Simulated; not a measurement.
# CHAl+ (doublet): one geometry, many settings

What do other methods and options give for CHAl+ (doublet) at this geometry, and how long do they take?

Computed with an electronic-structure code, Gaussian basis. Level: the settings change from run to run.

26 further runs of the same task are left out: 9 for a known fault of the program, 7 that didn't finish, 10 set aside as unsound or not needed.

### Step 1. What is computed

The geometry is a PBE0/def2-TZVP stationary point (not a proven minimum) of the parent state, kept for this charge and spin.

3 atoms, charge 1, spin multiplicity 2.

Atoms are counted from 1 here; the program's logs count them from 0.

Bond lengths: Al1–C2 1.924 Å, Al1–H3 1.591 Å. Angles: C2–Al1–H3 180.0°.

### Step 2. NEVPT2(5,5)/cc-pVDZ

Input file in.yaml:

```yaml
crystal:
  periodic: [false, false, false]
  atoms:
    - {symbol: Al, position_ang: [0.000000, 0.000000, 0.110806]}
    - {symbol: C, position_ang: [0.000000, 0.000000, -1.812723]}
    - {symbol: H, position_ang: [0.000000, 0.000000, 1.701917]}
basis:
  gaussian: {orbitals: cc-pVDZ, fitting: {mean_field: def2-universal-jkfit}}
total_charge: 1
magnetization: {spin_polarized: false, initial_magnetization: 1}
correlation: {method: sc_nevpt2, electrons: outside_noble_gas, active_space: {window: {electrons: 5, orbitals: 5}}}
scf: {lower_state_search: off}
output: {forces: true}
```

Launch:

```sh
dft run in.yaml --threads 1 --pin off --events-out ev --progress --plain --max-ram 2393MiB
```

Log:

```text
Functional definition: HF
  name "HF"
  cite "Fock, Z. Phys. 61, 126 (1930) doi:10.1007/BF01340294"
  parent pbe
  exchange = exact_x
  correlation = 0
these checks for a lower state are left out or cut short: stability, starts, cluster_reference, orbital_swaps, neighbouring_geometries, increment
221 factors; integrals over basis functions are off by at most 3.8e-1 eV
mean field evaluation 1: about -7615.4268 eV, gradient 1.3e1 eV
mean field evaluation 2: about -7616.0371 eV, gradient 3.3e0 eV
mean field evaluation 4: about -7616.1281 eV, gradient 1.7e-1 eV
mean field evaluation 8: about -7616.1284 eV, gradient 5.4e-7 eV
mean field -7616.12836322 eV, -279.8875549513 hartree, gradient 5.4e-7 eV, S^2 0.750000; 0 other end points of the search recorded, 0 dependent functions left out
reference -7616.12836322 eV, -279.8875549513 hartree; 10, 9 occupied and 27, 28 virtual orbitals, 221 factors
state -7617.21412614 eV, -279.9274560025 hartree
state -7617.21412614 eV, -279.9274560025 hartree; corrected -7619.41333530 eV, -280.0082754484 hartree
the calculation of the forces begins
Total energy: -7619.41333530 eV, -280.0082754484 hartree
Atom 0 at     0.000000     0.000000     0.110806 Å, force     0.000000     0.000000     2.656116 eV/Å
Atom 1 at     0.000000     0.000000    -1.812723 Å, force    -0.000000    -0.000000    -2.442202 eV/Å
Atom 2 at     0.000000     0.000000     1.701917 Å, force    -0.000000    -0.000000    -0.213915 eV/Å
Dipole moment:     0.000000    -0.000000     0.498795 e Å
Checks for a lower state left out: stability, starts, cluster_reference, orbital_swaps, neighbouring_geometries, increment
```

Run time: 0.3 s. Hardware: 1 thread of Arm Neoverse V2, shared host.

From the report: 24 determinants; active occupations 1.97, 1.92, 1.00, 0.08, 0.03.

### Step 3. CCSD/cc-pVDZ

Input file in.yaml:

```yaml
crystal:
  periodic: [false, false, false]
  atoms:
    - {symbol: Al, position_ang: [0.000000, 0.000000, 0.110806]}
    - {symbol: C, position_ang: [0.000000, 0.000000, -1.812723]}
    - {symbol: H, position_ang: [0.000000, 0.000000, 1.701917]}
basis:
  gaussian: {orbitals: cc-pVDZ}
total_charge: 1
magnetization: {spin_polarized: false, initial_magnetization: 1}
hamiltonian: {xc: {name: PBE0}}
correlation: {method: ccsd, electrons: all}
```

The command is unchanged.

Log, shortened:

```text
Functional definition: PBE0
  name "PBE0"
  cite "Adamo & Barone, J. Chem. Phys. 110, 6158 (1999) doi:10.1063/1.478522"
  cite "Perdew, Burke & Ernzerhof, Phys. Rev. Lett. 77, 3865 (1996) doi:10.1103/PhysRevLett.77.3865"
  parent pbe
[...]
357 factors; integrals over basis functions are off by at most 1.0e-3 eV
[...]
mean field -7630.56652703 eV, -280.4181476846 hartree, gradient 5.9e-7 eV, S^2 0.750000; 2 other end points of the search recorded, 0 dependent functions left out
[...]
unrestricted determinant -7616.84535446 eV, -279.9139038931 hartree, S^2 1.5820
reference -7615.90035939 eV, -279.8791759649 hartree; 10, 9 occupied and 27, 28 virtual orbitals, 357 factors
second order -3.45915975 eV of doubles, -0.22381714 eV of singles
cycle   1  -4.21330286 eV  change   -5.3e-1 eV  update   6.8e-2
[...]
cycle  12  -4.52807815 eV  change    5.2e-6 eV  update   1.5e-5
Total energy: -7620.42843754 eV, -280.0455797677 hartree
```

Run time: 1.7 s. Hardware: 1 thread of Arm Neoverse V2, shared host.

From the report: correlation -4.5281 eV; T1 0.011; largest double amplitude 0.08. The orbitals are Kohn-Sham ones, so correlation energy and T1 don't compare with those on Hartree-Fock orbitals.

### Step 4. CASSCF(1,5)/cc-pVDZ

in.yaml: that of step 3 with these lines changed.

```diff
@@ -10,3 +10,4 @@
 magnetization: {spin_polarized: false, initial_magnetization: 1}
-hamiltonian: {xc: {name: PBE0}}
-correlation: {method: ccsd, electrons: all}
+correlation: {active_space: {window: {electrons: 1, orbitals: 5}}}
+accuracy: high
+output: {forces: true}
```

Same command.

Log, shortened:

```text
Functional definition: HF
  name "HF"
  cite "Fock, Z. Phys. 61, 126 (1930) doi:10.1007/BF01340294"
  parent pbe
[...]
724 factors; integrals over basis functions are off by at most 3.1e-9 eV
[...]
mean field -7616.12834341 eV, -279.8875542231 hartree, gradient 2.9e-8 eV, S^2 0.750000; 12 other end points of the search recorded, 0 dependent functions left out
reference -7616.12834341 eV, -279.8875542231 hartree; 10, 9 occupied and 27, 28 virtual orbitals, 724 factors
state -7616.12834341 eV, -279.8875542231 hartree
[...]
Total energy: -7616.12834341 eV, -279.8875542231 hartree
Atom 0 at     0.000000     0.000000     0.110806 Å, force    -0.000000     0.000000     2.860729 eV/Å
Atom 1 at     0.000000     0.000000    -1.812723 Å, force     0.000000    -0.000000    -2.255081 eV/Å
Atom 2 at     0.000000     0.000000     1.701917 Å, force     0.000000    -0.000000    -0.605648 eV/Å
Dipole moment:    -0.000000     0.000000     0.548688 e Å
```

Wall time 2.6 s (1 thread of Arm Neoverse V2, shared host).

From the report: 5 determinants; active occupations 1.00, 0.00, 0.00, 0.00, 0.00. 

### Step 5. BCCD(T) on ROHF/6-31G

Input file in.yaml:

```yaml
crystal:
  periodic: [false, false, false]
  atoms:
    - {symbol: Al, position_ang: [0.000000, 0.000000, 0.110806]}
    - {symbol: C, position_ang: [0.000000, 0.000000, -1.812723]}
    - {symbol: H, position_ang: [0.000000, 0.000000, 1.701917]}
basis:
  gaussian: {orbitals: 6-31G}
total_charge: 1
magnetization: {spin_polarized: false, initial_magnetization: 1}
correlation: {method: bccd_t, electrons: outside_noble_gas}
```

The command is unchanged.

Log, shortened:

```text
Functional definition: HF
  name "HF"
  cite "Fock, Z. Phys. 61, 126 (1930) doi:10.1007/BF01340294"
  parent pbe
[...]
297 factors; integrals over basis functions are off by at most 1.3e-4 eV
[...]
mean field -7614.80476333 eV, -279.8389135524 hartree, gradient 8.2e-6 eV, S^2 0.750000; 10 other end points of the search recorded, 0 dependent functions left out
[...]
determinant -7614.80476333 eV, -279.8389135524 hartree, with singles and doubles -7617.49654778 eV, -279.9378348062 hartree
determinant -7613.59146638 eV, -279.7943257117 hartree, with singles and doubles -7616.41158438 eV, -279.8979631368 hartree
determinant -7611.67917758 eV, -279.7240503947 hartree, with singles and doubles -7614.63129699 eV, -279.8325387818 hartree
unrestricted determinant -7615.42675397 eV, -279.8617712869 hartree, S^2 1.5528
6 core orbitals not correlated: weight in the atoms' cores, before any rotation towards them, 1.000 or more for the frozen orbitals, at most 0.000 for the correlated occupied ones
reference -7614.80476333 eV, -279.8389135524 hartree; 4, 3 occupied and 14, 15 virtual orbitals, 297 factors
second order -1.85627635 eV of doubles, -0.00932885 eV of singles
cycle   1  -2.68741709 eV  change   -3.7e-2 eV  update   2.6e-2
[...]
cycle  12  -2.70455217 eV  change   -5.4e-6 eV  update   5.8e-6
perturbative correction -0.08121727 eV, -0.0029846796 hartree
Total energy: -7617.59053277 eV, -279.9412886911 hartree
```

It took 0.99 s on 1 thread of Arm Neoverse V2, shared host.

From the report: correlation -2.7858 eV; largest double amplitude 0.09.

### Step 6. MRCISD+Q(3,2)/def2-SVP

in.yaml: that of step 5 with these lines changed.

```diff
@@ -7,5 +7,5 @@
 basis:
-  gaussian: {orbitals: 6-31G}
+  gaussian: {orbitals: def2-SVP}
 total_charge: 1
 magnetization: {spin_polarized: false, initial_magnetization: 1}
-correlation: {method: bccd_t, electrons: outside_noble_gas}
+correlation: {method: fic_mrcisd_q, electrons: outside_noble_gas, active_space: {window: {electrons: 3, orbitals: 2}}}
```

The command is unchanged.

Log, shortened:

```text
Functional definition: HF
  name "HF"
  cite "Fock, Z. Phys. 61, 126 (1930) doi:10.1007/BF01340294"
  parent pbe
[...]
355 factors; integrals over basis functions are off by at most 1.0e-3 eV
[...]
mean field -7612.84869211 eV, -279.7670292608 hartree, gradient 2.9e-6 eV, S^2 0.750000; 14 other end points of the search recorded, 0 dependent functions left out
reference -7612.84869211 eV, -279.7670292608 hartree; 10, 9 occupied and 27, 28 virtual orbitals, 355 factors
state -7612.84869211 eV, -279.7670292608 hartree
contracted CI cycle   1: correlation 0.00000000 eV, 0.0000000000 hartree, residual 1.47e1 eV
contracted CI cycle   2: correlation -3.64486943 eV, -0.1339464808 hartree, residual 2.49e0 eV
contracted CI cycle   3: correlation -3.80581117 eV, -0.1398609808 hartree, residual 9.22e-1 eV
contracted CI cycle   4: correlation -3.83206021 eV, -0.1408256152 hartree, residual 4.37e-1 eV
contracted CI cycle   5: correlation -3.83856805 eV, -0.1410647741 hartree, residual 2.64e-1 eV
contracted CI cycle   6: correlation -3.84144457 eV, -0.1411704843 hartree, residual 1.80e-1 eV
contracted CI cycle   7: correlation -3.84240414 eV, -0.1412057476 hartree, residual 8.87e-2 eV
contracted CI cycle   8: correlation -3.84259160 eV, -0.1412126368 hartree, residual 4.20e-2 eV
contracted CI cycle   9: correlation -3.84263428 eV, -0.1412142052 hartree, residual 1.97e-2 eV
contracted CI cycle  10: correlation -3.84264324 eV, -0.1412145344 hartree, residual 8.82e-3 eV
contracted CI cycle  11: correlation -3.84264507 eV, -0.1412146016 hartree, residual 3.65e-3 eV
contracted CI cycle  12: correlation -3.84264540 eV, -0.1412146138 hartree, residual 1.55e-3 eV
contracted CI cycle  13: correlation -3.84264546 eV, -0.1412146160 hartree, residual 6.17e-4 eV
state -7612.84869211 eV, -279.7670292608 hartree; corrected -7617.08520129 eV, -279.9227181018 hartree
WARN: 1 active orbitals are nearly empty or full. The corrections depend on them more than the energy does, and are more stable in an active space without them
Total energy: -7617.08520129 eV, -279.9227181018 hartree
```

Run time: 1.4 s. Hardware: 1 thread of Arm Neoverse V2, shared host.

From the report: 1 determinant; active occupations 2.00, 1.00. 

[end of part 1 of 2]
